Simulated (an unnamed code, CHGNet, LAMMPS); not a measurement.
# How well does each level of theory give the vacancy formation energy of fcc Cu?

Reference value: 1.35 ± 0.07 eV (measured, midpoint of the printed range, monovacancy, sources range from 1.05 to 1.35; as tabulated in Mehl and Papaconstantopoulos (1996), arXiv:mtrl-th/9602003).

```tsv
level (code)	value (eV)
EAM Cu_mishin1.eam.alloy (LAMMPS)	1.27
CHGNet-r²SCAN (CHGNet)	0.60
SNAP Cu_Zuo_JPCA2020.snap (LAMMPS)	1.19
PBE (unnamed code)	(withheld)
r²SCAN (unnamed code)	1.18
```

Problem. Complete the blanks.

Solution. 
- PBE (unnamed code), value (eV): 1.09

Differences against the reference: EAM Cu_mishin1.eam.alloy -0.080 eV, CHGNet-r²SCAN -0.75 eV, SNAP Cu_Zuo_JPCA2020.snap -0.16 eV, PBE -0.26 eV, r²SCAN -0.17 eV.

Leaving aside EAM Cu_mishin1.eam.alloy, SNAP Cu_Zuo_JPCA2020.snap, which can be fitted to such values or carry a doubt: Nearest, and too close to rank with a margin of 0.30 eV (twice that across the reference) picked here for doubts on the reference and the settings, and for temperature and zero-point motion: r²SCAN (-0.17 eV), PBE (-0.26 eV). CHGNet-r²SCAN (-0.75 eV) misses by most.

Sites in the supercell: EAM Cu_mishin1.eam.alloy 256, CHGNet-r²SCAN 108, SNAP Cu_Zuo_JPCA2020.snap 256, PBE 256, r²SCAN 256. Each level is taken at its own relaxed cell. The unnamed code's density-functional and Hartree–Fock values are scalar-relativistic unless marked +SOC, with PAW data made under PBE.

Empirical potentials (EAM Cu_mishin1.eam.alloy) are fitted to chosen data, which need not cover the solid at hand: agreement can be built in, and what lay outside the fit can be far off. Machine-learned potentials (CHGNet-r²SCAN, SNAP Cu_Zuo_JPCA2020.snap) are trained on DFT data, which may include these solids.

Differences are worked out from the printed values.
